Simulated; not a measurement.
**Computed properties of Ge**

Ge:
```xyz
2
Lattice="0.0000 2.8107 2.8107 2.8107 0.0000 2.8107 2.8107 2.8107 0.0000" Properties=species:S:1:pos:R:3 pbc="T T T"
Ge     0.0000     0.0000     0.0000
Ge     1.4054     1.4054     1.4054
```

Space group Fd-3m (No. 227), diamond; conventional cell a = b = c = 5.6215 Å, α = β = γ = 90.00°.

Method: the unnamed program at the LDA level (PAW). Structure relaxed to zero pressure with the same functional. Other levels are named where they apply.

Cell and energy:

| Item | Result |
|---|---|
| Volume per atom | 22.21 Å³ |
| Density | 5.43 g/cm³ |

Electronic structure:

| Item | Value |
|---|---|
| Electronic character | no gap, with almost no states at the Fermi level (zero-gap or semimetallic) |
| Density of states at the Fermi level | 0.00 states/eV per atom (mean over ±0.08 eV) |

Mechanics:

| Quantity | Value |
|---|---|
| Bulk modulus (Birch–Murnaghan fit) | 717 kbar |
| Pressure derivative B′ | 4.9 |
| Elastic constants (relaxed ions, GPa) | C11 = 121, C12 = 47.1, C44 = 61.6 |
| Mechanical stability | stable (all eigenvalues of C positive) |
| Hill bulk and shear moduli | 71.7 and 50.2 GPa |
| Young's modulus | 122 GPa |
| Poisson's ratio | 0.22 |
| Debye temperature from the elastic constants | 356 K |

Phonons:

| Item | Result |
|---|---|
| Highest zone-centre frequency | 288 cm⁻¹ |
| Zone-centre stability | no imaginary mode at Γ |

Measured values beside these (the calculation is for a static lattice, so differences also hold thermal and zero-point effects unless the basis says static lattice):

| quantity | measured | LDA | basis and source |
|---|---|---|---|
| gap (eV) | 0.79 | 0.00 (no spin–orbit coupling) | static lattice; measured zero-point renormalisation of 52 meV added back; as given in Anna Miglio, Véronique Brousseau-Couture, Emile Godbout et al., npj Computational Materials (2020), arXiv:2011.12765 |
| a (Å) | 5.644 | 5.621 | static lattice; 0 K; static lattice: zero-point anharmonic expansion removed; as given in Daniel Mejia-Rodriguez, S. B. Trickey, Physical review. B. (2018), arXiv:1807.09216 |
| B₀ (GPa) | 77.3 | 71.7 | static lattice; 0 K; low-temperature value with the zero-point effect removed; as given in arXiv:2110.11888 |
| K_Hill (GPa) | 75.8 | 71.7 | temperature not stated; as given in Cormac Toher, Corey Oses, Jose J. Plata et al., Physical Review Materials (2017), arXiv:1611.05714 |
| G_Hill (GPa) | 55.3 | 50.2 | temperature not stated; as given in Cormac Toher, Corey Oses, Jose J. Plata et al., Physical Review Materials (2017), arXiv:1611.05714 |
| C11 (GPa) | 131 | 121 | 0 K or low temperature; as given in arXiv:2110.11888 |
| C12 (GPa) | 49.0 | 47.1 | 0 K or low temperature; as given in arXiv:2110.11888 |
| C44 (GPa) | 68.0 | 61.6 | 0 K or low temperature; as given in arXiv:2110.11888 |

The cell was relaxed with LDA under the symmetry of its start. The volume moved by -26 % from the start of the relaxation. As this level gives no gap, shear constants depend on the k-mesh and smearing (Fermi–Dirac, 0.1 eV here). As this level gives no gap, phonon frequencies hold no LO–TO term and depend on the k-mesh and smearing (Fermi–Dirac, 0.1 eV here). Scalar-relativistic: spin–orbit coupling is off unless named, which matters more the heavier the elements.

Potentials: the earlier of the program's two PAW sets. The files were generated under PBE; for other functionals the program regenerates the frozen cores, and for LDA and PBEsol the local potential too.
